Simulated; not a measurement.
# SiC (triplet): from Hartree-Fock to the top rungs at distance Si1–C2 = 1.710 Å, 6-31G, part 2 of 2

Gaussian basis; 6-31G, core rule «outside noble gas», up to 6 orbitals frozen.

## 12. CASSCF and MRCISD+Q, 4 electrons in 4 orbitals

The input, in.yaml:

```yaml
crystal:
  periodic: [false, false, false]
  atoms:
    - {symbol: Si, position_ang: [0.000000, 0.000000, 0.000000]}
    - {symbol: C, position_ang: [0.000000, 0.000000, 1.709998]}
basis:
  gaussian: {orbitals: 6-31G}
magnetization: {spin_polarized: false, initial_magnetization: 2}
correlation: {method: fic_mrcisd_q, electrons: outside_noble_gas, active_space: {window: {electrons: 4, orbitals: 4}}}
```

Run with:

```
$ dft run in.yaml --threads 1 --pin off --events-out ev --progress --plain --max-ram 2393MiB
```

What it wrote, shortened:

```text
Functional definition: HF
  name "HF"
  cite "Fock, Z. Phys. 61, 126 (1930) doi:10.1007/BF01340294"
  parent pbe
[...]
267 factors; integrals over basis functions are off by at most 9.4e-5 eV
[...]
mean field -8885.79521313 eV, -326.5469510741 hartree, gradient 5.5e-6 eV, S^2 2.000000; 12 other end points of the search recorded, 0 dependent functions left out
reference -8885.79521313 eV, -326.5469510741 hartree; 11, 9 occupied and 11, 13 virtual orbitals, 267 factors
state -8886.89866147 eV, -326.5875020527 hartree
contracted CI cycle   1: correlation 0.00000000 eV, 0.0000000000 hartree, residual 9.83e0 eV
contracted CI cycle   2: correlation -2.19069099 eV, -0.0805064088 hartree, residual 2.36e0 eV
contracted CI cycle   3: correlation -2.35232432 eV, -0.0864463244 hartree, residual 9.82e-1 eV
contracted CI cycle   4: correlation -2.38251404 eV, -0.0875557759 hartree, residual 4.75e-1 eV
[...]
contracted CI cycle   7: correlation -3.01598271 eV, -0.1108353204 hartree, residual 1.17e-2 eV
contracted CI cycle   8: correlation -3.01598738 eV, -0.1108354919 hartree, residual 4.01e-3 eV
contracted CI cycle   9: correlation -3.01598803 eV, -0.1108355160 hartree, residual 2.04e-3 eV
contracted CI cycle  10: correlation -3.01598823 eV, -0.1108355230 hartree, residual 1.14e-3 eV
contracted CI cycle  11: correlation -3.01598827 eV, -0.1108355247 hartree, residual 4.22e-4 eV
state -8886.20889373 eV, -326.5621535557 hartree; corrected -8889.57174468 eV, -326.6857360489 hartree
state -8886.20889373 eV, -326.5621535557 hartree; corrected -8889.57174468 eV, -326.6857360489 hartree
the orbitals are reached from a further start. From the first start the search ends at -8886.89866140 eV, -326.5875020501 hartree
WARN: the results are in doubt because another end's mean lies 0.690 eV lower, and its corrected mean 0.038 eV higher
Total energy: -8889.57174468 eV, -326.6857360489 hartree
In doubt: another end's mean lies 0.690 eV lower, and its corrected mean 0.038 eV higher
```

Wall time 1.3 s (1 thread of Arm Neoverse V1, shared host).

From the report: 16 determinants; active occupations 1.94, 1.02, 0.98, 0.06. The program marks this result as in doubt; its last lines say why.

## 13. CASSCF and NEVPT2, 4 electrons in 4 orbitals

Changes to in.yaml since step 12:

```diff
@@ -8,2 +8,2 @@
 magnetization: {spin_polarized: false, initial_magnetization: 2}
-correlation: {method: fic_mrcisd_q, electrons: outside_noble_gas, active_space: {window: {electrons: 4, orbitals: 4}}}
+correlation: {method: sc_nevpt2, electrons: outside_noble_gas, active_space: {window: {electrons: 4, orbitals: 4}}}
```

The command is unchanged.

What it wrote, shortened:

```text
Functional definition: HF
  name "HF"
  cite "Fock, Z. Phys. 61, 126 (1930) doi:10.1007/BF01340294"
  parent pbe
[...]
267 factors; integrals over basis functions are off by at most 9.4e-5 eV
[...]
mean field -8885.79521313 eV, -326.5469510741 hartree, gradient 5.5e-6 eV, S^2 2.000000; 12 other end points of the search recorded, 0 dependent functions left out
reference -8885.79521313 eV, -326.5469510741 hartree; 11, 9 occupied and 11, 13 virtual orbitals, 267 factors
state -8886.89866147 eV, -326.5875020527 hartree
state -8886.89866147 eV, -326.5875020527 hartree; corrected -8888.79168762 eV, -326.6570694805 hartree
state -8886.20889373 eV, -326.5621535557 hartree
state -8886.20889373 eV, -326.5621535557 hartree; corrected -8888.95404477 eV, -326.6630359958 hartree
state -8886.20889373 eV, -326.5621535557 hartree; corrected -8888.95404477 eV, -326.6630359958 hartree
the orbitals are reached from a further start. From the first start the search ends at -8886.89866140 eV, -326.5875020501 hartree
WARN: the results are in doubt because another end's mean lies 0.690 eV lower, and its corrected mean 0.162 eV higher
Total energy: -8888.95404477 eV, -326.6630359958 hartree
In doubt: another end's mean lies 0.690 eV lower, and its corrected mean 0.162 eV higher
```

Run time: 0.66 s. Hardware: 1 thread of Arm Neoverse V1, shared host.

From the report: 16 determinants; active occupations 1.94, 1.02, 0.98, 0.06. The program marks this result as in doubt; its last lines say why.

## 14. CASSCF and MRCISD+Q, 8 electrons in 8 orbitals

The input, in.yaml:

```yaml
crystal:
  periodic: [false, false, false]
  atoms:
    - {symbol: Si, position_ang: [0.000000, 0.000000, 0.000000]}
    - {symbol: C, position_ang: [0.000000, 0.000000, 1.709998]}
basis:
  gaussian: {orbitals: 6-31G}
magnetization: {spin_polarized: false, initial_magnetization: 2}
correlation: {method: fic_mrcisd_q, electrons: outside_noble_gas, active_space: {window: {electrons: 8, orbitals: 8}, shells: [{species: C, l: s, shell: 2}, {species: C, l: p, shell: 2}, {species: Si, l: s, shell: 3}, {species: Si, l: p, shell: 3}]}}
```

Launched as before.

What it wrote, shortened:

```text
Functional definition: HF
  name "HF"
  cite "Fock, Z. Phys. 61, 126 (1930) doi:10.1007/BF01340294"
  parent pbe
[...]
455 factors; integrals over basis functions are off by at most 7.5e-8 eV
[...]
mean field -8885.79529733 eV, -326.5469541683 hartree, gradient 2.8e-6 eV, S^2 2.000000; 12 other end points of the search recorded, 0 dependent functions left out
reference -8885.79529733 eV, -326.5469541683 hartree; 11, 9 occupied and 11, 13 virtual orbitals, 455 factors
state -8888.57576051 eV, -326.6491343058 hartree
contracted CI cycle   1: correlation 0.00000000 eV, 0.0000000000 hartree, residual 6.90e0 eV
contracted CI cycle   2: correlation -0.97845858 eV, -0.0359576895 hartree, residual 1.48e0 eV
contracted CI cycle   3: correlation -1.02113162 eV, -0.0375258949 hartree, residual 3.43e-1 eV
contracted CI cycle   4: correlation -1.02345139 eV, -0.0376111450 hartree, residual 8.40e-2 eV
contracted CI cycle   5: correlation -1.02359344 eV, -0.0376163652 hartree, residual 2.00e-2 eV
contracted CI cycle   6: correlation -1.02360161 eV, -0.0376166655 hartree, residual 5.05e-3 eV
contracted CI cycle   7: correlation -1.02360210 eV, -0.0376166833 hartree, residual 1.23e-3 eV
state -8888.57576051 eV, -326.6491343058 hartree; corrected -8889.62558263 eV, -326.6877145570 hartree
Total energy: -8889.62558263 eV, -326.6877145570 hartree
Checks for a lower state left out: starts, orbital_swaps
```

Run time: 3 s. Hardware: 1 thread of Arm Neoverse V1, shared host.

From the report: 1,216 determinants; active occupations 1.98, 1.93, 1.87, 1.02, 0.97, 0.14, 0.06, 0.03.

## 15. CASSCF and MRCISD+Q(relaxed), 8 electrons in 8 orbitals

The input, in.yaml:

```yaml
crystal:
  periodic: [false, false, false]
  atoms:
    - {symbol: Si, position_ang: [0.000000, 0.000000, 0.000000]}
    - {symbol: C, position_ang: [0.000000, 0.000000, 1.709998]}
basis:
  gaussian: {orbitals: 6-31G}
magnetization: {spin_polarized: false, initial_magnetization: 2}
correlation: {method: fic_mrcisd_q_relaxed, electrons: outside_noble_gas, active_space: {window: {electrons: 8, orbitals: 8}, shells: [{species: C, l: s, shell: 2}, {species: C, l: p, shell: 2}, {species: Si, l: s, shell: 3}, {species: Si, l: p, shell: 3}]}}
```

The command is unchanged.

What it wrote, shortened:

```text
Functional definition: HF
  name "HF"
  cite "Fock, Z. Phys. 61, 126 (1930) doi:10.1007/BF01340294"
  parent pbe
[...]
455 factors; integrals over basis functions are off by at most 7.5e-8 eV
[...]
mean field -8885.79529733 eV, -326.5469541683 hartree, gradient 2.8e-6 eV, S^2 2.000000; 12 other end points of the search recorded, 0 dependent functions left out
reference -8885.79529733 eV, -326.5469541683 hartree; 11, 9 occupied and 11, 13 virtual orbitals, 455 factors
state -8888.57576051 eV, -326.6491343058 hartree
contracted CI cycle   1: correlation 0.00000000 eV, 0.0000000000 hartree, residual 6.90e0 eV
contracted CI cycle   2: correlation -0.97845858 eV, -0.0359576895 hartree, residual 1.64e0 eV
contracted CI cycle   3: correlation -1.02914435 eV, -0.0378203572 hartree, residual 5.55e-1 eV
contracted CI cycle   4: correlation -1.03476408 eV, -0.0380268787 hartree, residual 2.37e-1 eV
contracted CI cycle   5: correlation -1.03574230 eV, -0.0380628276 hartree, residual 1.20e-1 eV
contracted CI cycle   6: correlation -1.03602603 eV, -0.0380732544 hartree, residual 5.58e-2 eV
contracted CI cycle   7: correlation -1.03610323 eV, -0.0380760914 hartree, residual 3.45e-2 eV
contracted CI cycle   8: correlation -1.03613599 eV, -0.0380772955 hartree, residual 1.93e-2 eV
contracted CI cycle   9: correlation -1.03614844 eV, -0.0380777528 hartree, residual 1.12e-2 eV
contracted CI cycle  10: correlation -1.03615151 eV, -0.0380778657 hartree, residual 6.26e-3 eV
contracted CI cycle  11: correlation -1.03615252 eV, -0.0380779026 hartree, residual 3.27e-3 eV
contracted CI cycle  12: correlation -1.03615277 eV, -0.0380779118 hartree, residual 1.58e-3 eV
contracted CI cycle  13: correlation -1.03615282 eV, -0.0380779139 hartree, residual 8.80e-4 eV
state -8888.57576051 eV, -326.6491343058 hartree; corrected -8889.63910974 eV, -326.6882116691 hartree
Total energy: -8889.63910974 eV, -326.6882116691 hartree
Checks for a lower state left out: starts, orbital_swaps
```

Wall time 3.5 s (1 thread of Arm Neoverse V1, shared host).

From the report: 1,216 determinants; active occupations 1.98, 1.93, 1.87, 1.02, 0.97, 0.14, 0.06, 0.03.

## 16. CASSCF and NEVPT2, 8 electrons in 8 orbitals

The input, in.yaml:

```yaml
crystal:
  periodic: [false, false, false]
  atoms:
    - {symbol: Si, position_ang: [0.000000, 0.000000, 0.000000]}
    - {symbol: C, position_ang: [0.000000, 0.000000, 1.709998]}
basis:
  gaussian: {orbitals: 6-31G}
magnetization: {spin_polarized: false, initial_magnetization: 2}
correlation: {method: sc_nevpt2, electrons: outside_noble_gas, active_space: {window: {electrons: 8, orbitals: 8}, shells: [{species: C, l: s, shell: 2}, {species: C, l: p, shell: 2}, {species: Si, l: s, shell: 3}, {species: Si, l: p, shell: 3}]}}
```

Same command.

What it wrote, shortened:

```text
Functional definition: HF
  name "HF"
  cite "Fock, Z. Phys. 61, 126 (1930) doi:10.1007/BF01340294"
  parent pbe
[...]
455 factors; integrals over basis functions are off by at most 7.5e-8 eV
[...]
mean field -8885.79529733 eV, -326.5469541683 hartree, gradient 2.8e-6 eV, S^2 2.000000; 12 other end points of the search recorded, 0 dependent functions left out
reference -8885.79529733 eV, -326.5469541683 hartree; 11, 9 occupied and 11, 13 virtual orbitals, 455 factors
state -8888.57576051 eV, -326.6491343058 hartree
state -8888.57576051 eV, -326.6491343058 hartree; corrected -8889.34172775 eV, -326.6772830825 hartree
Total energy: -8889.34172775 eV, -326.6772830825 hartree
Checks for a lower state left out: starts, orbital_swaps
```

Wall time 2.4 s (1 thread of Arm Neoverse V1, shared host).

From the report: 1,216 determinants; active occupations 1.98, 1.93, 1.87, 1.02, 0.97, 0.14, 0.06, 0.03.

## 17. Full CI

The input, in.yaml:

```yaml
crystal:
  periodic: [false, false, false]
  atoms:
    - {symbol: Si, position_ang: [0.000000, 0.000000, 0.000000]}
    - {symbol: C, position_ang: [0.000000, 0.000000, 1.709998]}
basis:
  gaussian: {orbitals: 6-31G}
magnetization: {spin_polarized: false, initial_magnetization: 2}
correlation: {method: fci, electrons: outside_noble_gas}
```

Same command.

What it wrote, shortened:

```text
Functional definition: HF
  name "HF"
  cite "Fock, Z. Phys. 61, 126 (1930) doi:10.1007/BF01340294"
  parent pbe
[...]
455 factors; integrals over basis functions are off by at most 7.5e-8 eV
[...]
mean field -8885.79529733 eV, -326.5469541683 hartree, gradient 2.8e-6 eV, S^2 2.000000; 12 other end points of the search recorded, 0 dependent functions left out
[...]
determinant -8885.79529733 eV, -326.5469541683 hartree, with singles and doubles -8889.42328091 eV, -326.6802801059 hartree
determinant -8885.24819362 eV, -326.5268484781 hartree, with singles and doubles -8888.31212971 eV, -326.6394460524 hartree
unrestricted determinant -8886.49799377 eV, -326.5727777864 hartree, S^2 2.5471
6 core orbitals not correlated: weight in the atoms' cores, before any rotation towards them, 1.000 or more for the frozen orbitals, at most 0.000 for the correlated occupied ones
reference -8885.79529733 eV, -326.5469541683 hartree; 5, 3 occupied and 11, 13 virtual orbitals, 455 factors
state -8889.63592450 eV, -326.6880946139 hartree
Total energy: -8889.63592450 eV, -326.6880946139 hartree
```

Wall time 6.5 s (1 thread of Arm Neoverse V1, shared host).

From the report: 827,904 determinants, symmetry B2.

## 18. Natural occupations

Natural occupations of the FCI state about the gap (report; correlated orbitals 1 to 10): 1.972, 1.913, 1.857, 1.015, 0.968, 0.143, 0.065, 0.029, 0.009, 0.007. The count of effectively unpaired electrons, Σ n²(2 − n)², is 2.19; a single determinant of this spin has 2.

## 19. All levels against the top one

The yardstick is full CI for this spin, exact in this basis with these frozen cores. Rows without a time come out of other runs: HF, MP2 and CCSD of CCSD(T), CCSDT of CCSDT(Q), CASSCF and MRCISD of the multireference runs. The times of RCCSD(T), UCCSD(T) include forces.

Differences are taken before rounding.

```csv
method,energy from the lowest ROHF (meV),from FCI (meV),time
ROHF,0.0,+3840.7,
UHF,-702.7,+3138.0,
RMP2,-2936.8,+903.9,
UMP2,-2591.9,+1248.8,
CISD,-3397.7,+443.0,0.81 s
RCCSD,-3636.2,+204.6,
UCCSD,-3653.6,+187.1,
RCCSD(T),-3779.7,+61.0,1.3 s
UCCSD(T),-3766.5,+74.2,1.4 s
BCCD(T),-3771.8,+68.9,1.4 s
RCCSDT,-3809.6,+31.1,
UCCSDT,-3810.0,+30.7,
CISDTQ,-3824.5,+16.2,2.4 s
RCCSDT(Q),-3835.1,+5.6,4.1 s
UCCSDT(Q),-3829.7,+11.1,4.2 s
RCCSDTQ,-3837.2,+3.5,24 s
UCCSDTQ,-3837.5,+3.2,26 s
CASSCF valence,-2780.5,+1060.2,
NEVPT2 valence,-3546.5,+294.2,2.4 s
MRCISD valence,-3804.1,+36.6,
MRCISD+Q valence,-3830.4,+10.3,3 s
MRCISD+Q(relaxed) valence,-3843.9,-3.2,3.5 s
FCI,-3840.7,0,6.5 s
```

Among the levels timed on like hardware and quicker than the yardstick, those that no quicker one beats, quickest first: CISD (0.81 s, +443.0 meV); RCCSD(T) (1.3 s, +61.0 meV); CISDTQ (2.4 s, +16.2 meV); MRCISD+Q valence (3 s, +10.3 meV); MRCISD+Q(relaxed) valence (3.5 s, -3.2 meV).

Left out of the table: CASSCF pair, NEVPT2 pair, MRCISD pair, MRCISD+Q pair (the active space lost an orbital or holds another state than full CI finds).

## 20. Results

The summary covers parts 1 to 2.

| quantity | value |
| --- | --- |
| FCI from the ROHF energy | -3.8407 eV |
| RMP2 from FCI | +903.9 meV |
| UMP2 from FCI | +1248.8 meV |
| RCCSD from FCI | +204.6 meV |
| RCCSD(T) from FCI | +61.0 meV |
| UCCSD(T) from FCI | +74.2 meV |
| RCCSDT(Q) from FCI | +5.6 meV |
| UCCSDT(Q) from FCI | +11.1 meV |
| NEVPT2 valence from FCI | +294.2 meV |
| MRCISD+Q valence from FCI | +10.3 meV |
| MRCISD+Q(relaxed) valence from FCI | -3.2 meV |
| levels within 1 kcal/mol (43 meV) | RCCSDT, UCCSDT, CISDTQ, RCCSDT(Q), UCCSDT(Q), RCCSDTQ, UCCSDTQ, MRCISD valence, MRCISD+Q valence, MRCISD+Q(relaxed) valence |
| T1 diagnostic | 0.060 |
| effectively unpaired electrons | 2.19 |

**Reading.** RCCSD(T) misses by +61.0 meV, 1.6 % of the correlation energy. MRCISD+Q(relaxed) valence falls below full CI: the +Q correction isn't variational, and the cores differ from full CI's. Of the multireference levels listed MRCISD+Q(relaxed) valence comes nearest in total energy (-3.2 meV), which doesn't show that its space is the better one. These misses are within one basis, not against nature; the frozen cores of restricted and unrestricted runs differ, which can shift their rows.

Levels on UHF freeze UHF's core orbitals, full CI those of ROHF, so the U rows can settle a little off it for that reason alone.

With open shells the CI space here admits some triples and quadruples, so it is larger than plain CISD.

For cost: MRCISD+Q(relaxed) valence gets within 3.2 meV in 3.5 s, where FCI took 6.5 s; the quickest level in the cost chart, CISD, takes 0.81 s and misses by 443.0 meV.
